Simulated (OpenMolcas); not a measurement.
# HOF (hypofluorous acid), step by step, part 2 of 2

OpenMolcas 26.06. Earlier steps stand in the parts before.

## 3. The vertical excitations at CIS(14,31)/cc-pVDZ (RICD fitting) (run 2)

mol.xyz

```xyz
3

O      0.430590    -0.210340     0.216330
F     -0.221910     1.014620    -0.010980
H     -0.208690    -0.804280    -0.205350
```

step2.inp

```
* FHO CI singles
>>> EXPORT MOLCAS_PRINT=2

&GATEWAY
 Coord
 mol.xyz
 Basis
 cc-pVDZ
 Group
 NoSym
 RICD

&SEWARD

&RASSCF
 FileOrb
 $CurrDir/step1.ScfOrb
 Spin
 1
 Nactel
 14 1 1
 Inactive
 2
 Ras1
 7
 Ras2
 0
 Ras3
 24
 CIRoot
 3 3 1
 OrbListing
 Few
 CIOnly
```

The run is started by

```console
export MOLCAS_MEM=1860
pymolcas step2.inp > step2.log
```

The log of the run:

```text
--- Start Module: gateway ---

                                              &GATEWAY

                       available to each process: 1.9 GB of memory, 1 thread

++    Symmetry information:
      ---------------------

                    Character Table for C1

                             E
                    a        1  x, y, xy, Rz, z, xz, Ry, yz, Rx, I
--

++    Basis set information:
      ----------------------

      Basis set label: O.CC-PVDZ.........

      Electronic valence basis set:
      ------------------
      Associated Effective Charge   8.000000 au
      Associated Actual Charge      8.000000 au
      Nuclear Model: Point charge

      Shell  nPrim  nBasis  Cartesian Spherical Contaminant
         s       9       3        X
         p       4       2        X
         d       1       1                 X

      Basis set label: F.CC-PVDZ.........

      Electronic valence basis set:
      ------------------
      Associated Effective Charge   9.000000 au
      Associated Actual Charge      9.000000 au
      Nuclear Model: Point charge

      Shell  nPrim  nBasis  Cartesian Spherical Contaminant
         s       9       3        X
         p       4       2        X
         d       1       1                 X

      Basis set label: H.CC-PVDZ.........

      Electronic valence basis set:
      ------------------
      Associated Effective Charge   1.000000 au
      Associated Actual Charge      1.000000 au
      Nuclear Model: Point charge

      Shell  nPrim  nBasis  Cartesian Spherical Contaminant
         s       4       2        X
         p       1       1        X
--

++    Molecular structure info:
      -------------------------

                    ************************************************
                    **** Cartesian Coordinates / bohr, angstrom ****
                    ************************************************

     Center  Label                x              y              z                     x              y              z
        1      O1               0.813697      -0.397485       0.408804              0.430590      -0.210340       0.216330
        2      F2              -0.419349       1.917354      -0.020749             -0.221910       1.014620      -0.010980
        3      H3              -0.394367      -1.519869      -0.388055             -0.208690      -0.804280      -0.205350

                    ***************************************
                    *    InterNuclear Distances / bohr    *
                    ***************************************

               1 O1            2 F2            3 H3
    1 O1       0.000000
    2 F2       2.657706        0.000000
    3 H3       1.831434        3.456883        0.000000

                    *******************************************
                    *    InterNuclear Distances / angstrom    *
                    *******************************************

               1 O1            2 F2            3 H3
    1 O1       0.000000
    2 F2       1.406397        0.000000
    3 H3       0.969153        1.829304        0.000000

                    **************************************
                    *    Valence Bond Angles / degree    *
                    **************************************
                          Atom centers                 Phi
                      2 F2       1 O1       3 H3        99.06
--

            Nuclear Potential Energy             34.06270110 au

--- Stop Module: gateway /rc=_RC_ALL_IS_WELL_ ---

--- Start Module: seward ---

                                              &SEWARD

                       available to each process: 1.9 GB of memory, 1 thread

               SEWARD will generate:
                  Multipole Moment integrals up to order  2
                  Kinetic Energy integrals
                  Nuclear Attraction integrals (point charge)
                  One-Electron Hamiltonian integrals
                  Velocity integrals
                  Orbital angular momentum around (  0.1292   0.7927   0.1598 )
                  Velocity quadrupole around (  0.1292   0.7927   0.1598 )
                  RI decomposed two-electron repulsion integrals stored Cholesky style
                   - acCD auxiliary basis
                   - CD Threshold:   1.00E-04

                   Integrals are discarded if absolute value <: 1.00E-14
                   Integral cutoff threshold is set to       <: 1.00E-16

            Nuclear Potential Energy             34.06270110 au

      Basis set specifications :
      Symmetry species         a
      Basis functions           33

--- Stop Module: seward /rc=_RC_ALL_IS_WELL_ ---

--- Start Module: rasscf ---

                                              &RASSCF

                       available to each process: 1.9 GB of memory, 1 thread

      Header of the ONEINT file:
      --------------------------

      OrdInt status: non-squared

      Cartesian coordinates in angstrom:
      -----------------------------------------------------
      No.  Label        X            Y            Z
      -----------------------------------------------------
       1   O1         0.43059000  -0.21034000   0.21633000
       2   F2        -0.22191000   1.01462000  -0.01098000
       3   H3        -0.20869000  -0.80428000  -0.20535000
      -----------------------------------------------------
      Nuclear repulsion energy =   34.06270110

++    Wave function specifications:
      -----------------------------

[... 36 lines left out ...]
      weights                                0.333 0.333 0.333
[... 39 lines left out ...]
      Note: transformation to natural orbitals
[... 2 lines left out ...]
      printout of CI-coefficients larger than  0.05 for root  1
      energy=    -174.746210
      conf/sym  1111111111111111111111111111111     Coeff  Weight
[... 2 lines left out ...]
      printout of CI-coefficients larger than  0.05 for root  2
      energy=    -174.533681
      conf/sym  1111111111111111111111111111111     Coeff  Weight
[... 4 lines left out ...]
      printout of CI-coefficients larger than  0.05 for root  3
      energy=    -174.449658
      conf/sym  1111111111111111111111111111111     Coeff  Weight
[... 6 lines left out ...]
      Natural orbitals and occupation numbers for root  1
[... 5 lines left out ...]
      Natural orbitals and occupation numbers for root  2
[... 5 lines left out ...]
      Natural orbitals and occupation numbers for root  3
[... 6 lines left out ...]
      *                                                    Final results                                                     *
[... 2 lines left out ...]
++    Final optimization conditions:
[... 3 lines left out ...]
      RASSCF energy for state  3                   -174.44965773
[... 9 lines left out ...]
      Final state energy(ies):
[... 2 lines left out ...]
::    RASSCF root number  1 Total energy:   -174.74621017
::    RASSCF root number  2 Total energy:   -174.53368109
::    RASSCF root number  3 Total energy:   -174.44965773
[... 4 lines left out ...]
      Pseudonatural active orbitals and approximate occupation numbers

      Molecular orbitals for symmetry species 1: a

      Orbital                 1         2         3         4         5         6         7         8         9        10
      Energy             0.0000    0.0000    0.0000    0.0000    0.0000    0.0000    0.0000    0.0000    0.0000    0.0000
      Occ. No.           2.0000    2.0000    2.0000    2.0000    2.0000    2.0000    2.0000    2.0000    2.0000    0.0000

[... 32 lines of this table left out ...]
    33 H3     *pz        0.0000   -0.0003    0.0065   -0.0175   -0.0153    0.0124    0.0101    0.0096   -0.0251    0.0120

      Orbital                11        12        13        14        15        16        17        18        19        20
      Energy             0.0000    0.0000    0.0000    0.0000    0.0000    0.0000    0.0000    0.0000    0.0000    0.0000
      Occ. No.           0.0000    0.0000    0.0000    0.0000    0.0000    0.0000    0.0000    0.0000    0.0000    0.0000

[... 32 lines of this table left out ...]
    33 H3     *pz       -0.0035    0.1329    0.0610   -0.1270    0.0531    0.1382    0.4532    0.7588   -0.0382    0.2524

      Orbital                21        22        23        24        25        26        27        28        29        30
      Energy             0.0000    0.0000    0.0000    0.0000    0.0000    0.0000    0.0000    0.0000    0.0000    0.0000
      Occ. No.           0.0000    0.0000    0.0000    0.0000    0.0000    0.0000    0.0000    0.0000    0.0000    0.0000

[... 32 lines of this table left out ...]
    33 H3     *pz       -0.0741    0.3139    0.4465   -0.0111   -0.0292    0.1400    0.4723    0.4636   -0.0160   -0.0720

      Orbital                31        32        33
      Energy             0.0000    0.0000    0.0000
      Occ. No.           0.0000    0.0000    0.0000

[... 32 lines of this table left out ...]
    33 H3     *pz       -0.0426    0.0780    0.0617
--

      Von Neumann Entropy (Root   1) = -0.00000

      Mulliken population analysis for root number:  1
      -----------------------------------------------

++    Molecular charges:
      ------------------

      Mulliken charges per centre and basis function type
      ---------------------------------------------------

                O1      F2      H3
      1s       2.0008  2.0006  1.0305
      2s       1.8987  1.9434  0.0000
      2px      1.5643  1.8178  0.0000
[... 13 lines of this table left out ...]
      N-E     -0.0260 -0.1930  0.2190

      Total electronic charge=   18.000000

      Total            charge=   -0.000000
--

      Expectation values of various properties for root number:  1
      -----------------------------------------------------------

++    Molecular properties:
      ---------------------

      Charge (e):
                      =   -0.0000
      Dipole Moment (debye):
      Origin of the operator (angstrom)=    0.0684    0.4195    0.0846
                   X= -8.7676E-01               Y= -1.9216E+00               Z= -7.0110E-01           Total=  2.2255E+00
      Quadrupole Moment (debye*angstrom):
      Origin of the operator (angstrom)=    0.0684    0.4195    0.0846
                  XX= -1.0620E+01              XY=  1.2191E+00              XZ=  2.5351E-01              YY= -8.0368E+00
                  YZ=  9.8857E-01              ZZ= -1.0582E+01
      In traceless form (debye*angstrom)
                  XX= -1.3106E+00              XY=  1.8286E+00              XZ=  3.8027E-01              YY=  2.5640E+00
                  YZ=  1.4829E+00              ZZ= -1.2534E+00
--

      Von Neumann Entropy (Root   2) =  1.01999

      Mulliken population analysis for root number:  2
      -----------------------------------------------

++    Molecular charges:
      ------------------

      Mulliken charges per centre and basis function type
      ---------------------------------------------------

                O1      F2      H3
      1s       2.0008  2.0006  1.0303
      2s       1.9283  1.9580  0.0000
      2px      1.5094  1.8250  0.0000
[... 13 lines of this table left out ...]
      N-E      0.0766 -0.2882  0.2116

      Total electronic charge=   18.000000

      Total            charge=   -0.000000
--

      Expectation values of various properties for root number:  2
      -----------------------------------------------------------

++    Molecular properties:
      ---------------------

      Charge (e):
                      =   -0.0000
      Dipole Moment (debye):
      Origin of the operator (angstrom)=    0.0684    0.4195    0.0846
                   X= -5.0129E-01               Y= -2.5899E+00               Z= -5.6625E-01           Total=  2.6981E+00
      Quadrupole Moment (debye*angstrom):
      Origin of the operator (angstrom)=    0.0684    0.4195    0.0846
                  XX= -1.0490E+01              XY=  1.5123E+00              XZ= -1.6981E-01              YY= -8.6229E+00
                  YZ=  9.8151E-01              ZZ= -9.8694E+00
      In traceless form (debye*angstrom)
                  XX= -1.2440E+00              XY=  2.2684E+00              XZ= -2.5472E-01              YY=  1.5568E+00
                  YZ=  1.4723E+00              ZZ= -3.1283E-01
--

      Von Neumann Entropy (Root   3) =  1.01981

      Mulliken population analysis for root number:  3
      -----------------------------------------------

++    Molecular charges:
      ------------------

      Mulliken charges per centre and basis function type
      ---------------------------------------------------

                O1      F2      H3
      1s       2.0008  2.0006  0.9495
      2s       1.9069  1.9599  0.0000
      2px      1.5077  1.5070  0.0000
[... 13 lines of this table left out ...]
      N-E     -0.3508  0.0803  0.2706

      Total electronic charge=   18.000000

      Total            charge=   -0.000000
--

      Expectation values of various properties for root number:  3
      -----------------------------------------------------------

++    Molecular properties:
      ---------------------

      Charge (e):
                      =   -0.0000
      Dipole Moment (debye):
      Origin of the operator (angstrom)=    0.0684    0.4195    0.0846
                   X= -1.6363E+00               Y= -4.2157E-01               Z= -9.5749E-01           Total=  1.9422E+00
      Quadrupole Moment (debye*angstrom):
      Origin of the operator (angstrom)=    0.0684    0.4195    0.0846
                  XX= -1.0289E+01              XY=  1.8721E+00              XZ=  5.2587E-01              YY= -8.5139E+00
                  YZ=  1.3023E+00              ZZ= -1.0424E+01
      In traceless form (debye*angstrom)
                  XX= -8.2024E-01              XY=  2.8082E+00              XZ=  7.8881E-01              YY=  1.8425E+00
                  YZ=  1.9534E+00              ZZ= -1.0222E+00
--

      Average orbitals are written to the RASORB file
      Natural orbitals for root   1 are written to the RASORB.1 file
      Natural orbitals for root   2 are written to the RASORB.2 file
      Natural orbitals for root   3 are written to the RASORB.3 file
      Spin density orbitals for root   1 are written to the SPDORB.1 file
      Spin density orbitals for root   2 are written to the SPDORB.2 file
      Spin density orbitals for root   3 are written to the SPDORB.3 file

--- Stop Module: rasscf /rc=_RC_ALL_IS_WELL_ ---
           step2.SpdOrb.1 step2.SpdOrb.2 step2.SpdOrb.3 xmldump

.##################.
.# Happy landing! #.
.##################.

    Timing: Wall=1.58 User=1.38 System=0.19
```

Run time: 1.8 s. Hardware: 1 thread of Arm Neoverse V2, shared host; peak memory 0.085 GiB.

The roots found:

```
excited state  energy (eV)
            1        5.783
            2        8.070
```

## 4. What came out

This closing draws on all 2 parts.

| quantity | value |
| --- | --- |
| run 1, HF/cc-pVDZ: total energy | -174.74621 Eh |
| run 1, HF/cc-pVDZ: dipole moment | 2.23 D |
| run 1, HF/cc-pVDZ: HOMO energy | -14.52 eV |
| run 1, HF/cc-pVDZ: LUMO energy | 4.42 eV |
| run 1, HF/cc-pVDZ: HOMO–LUMO gap | 18.93 eV |
| run 2, CIS(14,31)/cc-pVDZ: ground-state or mean-field energy | -174.74621 Eh |
| run 2, CIS(14,31)/cc-pVDZ: dipole moment (CI density) | 2.23 D |
| run 2, CIS(14,31)/cc-pVDZ: lowest excitation energy within this active space | 5.78 eV |

In words: Mulliken charges (run 2, CIS(14,31)/cc-pVDZ) run from -0.19 on F2 to +0.22 on H3; they depend strongly on the basis. At CIS(14,31)/cc-pVDZ: Experiment gives 2.23 D for the dipole moment (NIST CCCBDB; in doubt, as an older value, an estimate or one at odds with other calculations), so the computed value is within 0.01 D.
